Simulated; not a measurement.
Question: Rh (fcc (Cu type), Fm-3m) is relaxed with DFT-PBE with PAW potentials. What lattice parameters of the conventional cell result?

Answer: a = 3.830 Å.

Measured, for comparison: a (Å) 3.794 [static lattice; 0 K; as given in Daniel Mejia-Rodriguez, S. B. Trickey, Physical review. B. (2018), arXiv:1807.09216] against 3.830. The calculation is for a static lattice.

The PBE relaxation kept the symmetry of its start. The run is not spin-polarised.

Potentials: the earlier of the program's two PAW sets.
